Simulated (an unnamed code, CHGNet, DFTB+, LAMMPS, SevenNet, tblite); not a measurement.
# Ladder of methods for the elastic constant C11 of 2H MoS2

Reference value: 238 GPa (measured, temperature not stated, no zero-point or thermal correction; as tabulated in Guerrero et al. (2021), arXiv:2010.02198).

```json
[
 {"level (code)": "REBO MoS.rebomos (LAMMPS)", "value (GPa)": "255", "cell (Å³/atom)": "17.62", "difference (%)": "+7.1"},
 {"level (code)": "DFTB cp2k-nonscc (DFTB+)", "value (GPa)": "237", "cell (Å³/atom)": "20.46", "difference (%)": "-0.4"},
 {"level (code)": "GFN1-xTB (tblite)", "value (GPa)": "151", "cell (Å³/atom)": "18.16", "difference (%)": "-37"},
 {"level (code)": "CHGNet 0.3.0", "value (GPa)": "131", "cell (Å³/atom)": "25.86", "difference (%)": "-45"},
 {"level (code)": "SevenNet-l3i5", "value (GPa)": "155", "cell (Å³/atom)": "21.52", "difference (%)": "-35"},
 {"level (code)": "LDA (unnamed code)", "value (GPa)": "243", "cell (Å³/atom)": "16.99", "difference (%)": "+2.1"},
 {"level (code)": "PBEsol (unnamed code)", "value (GPa)": "225", "cell (Å³/atom)": "17.92", "difference (%)": "-5.5"},
 {"level (code)": "r²SCAN (unnamed code)", "value (GPa)": "217", "cell (Å³/atom)": "19.02", "difference (%)": "-8.8"}
]
```

Leaving aside CHGNet 0.3.0 (doubt noted below), SevenNet-l3i5 (doubt noted below): The reference's temperature isn't stated, so close values are not ranked against it. Off by more than 25 %, or 35 % on the side where a correction would as a rule narrow the miss (bounds picked here): GFN1-xTB (-37 %).

The measured value isn't corrected to a static lattice, so vibrations enter the comparison. A static lattice is as a rule stiffer than a warm one, by over a tenth in soft solids. The crystal itself was run without spin with LDA, PBEsol, r²SCAN; a magnetic state was not tried in these runs. DFTB cp2k-nonscc: this tight-binding set is not self-consistent in the charges. GFN1-xTB: the method was fitted mainly to molecules. GFN1-xTB: the run uses a supercell at the zone centre in place of a k mesh. CHGNet 0.3.0, SevenNet-l3i5: the structure is still 2H, but its layers lie further apart than in the first-principles cells (c is 17.6 and 14.7 Å, against 12.1 to 13.0 Å), which by itself lowers C11, a stiffness per area of the whole cell. LDA: LDA has no dispersion term either, though it tends to give short spacings of layers, chains or molecules. PBEsol, r²SCAN: the cell comes from a level without a dispersion term, which matters for the spacing of layers, chains or molecules. Each level is taken at its own relaxed cell. Cutoffs differ between the levels. The unnamed code's density-functional and Hartree–Fock values are scalar-relativistic unless marked +SOC, with PAW data made under PBE.

Empirical potentials (REBO MoS.rebomos) are fitted to chosen data: where that held the value shown, agreement is built in, and what lay outside the fit can be far off. Machine-learned potentials (CHGNet 0.3.0, SevenNet-l3i5) are trained on DFT data: a solid inside that data is no test of them.

Differences are worked out from the printed values.

The unnamed code is a program for electronic structure.
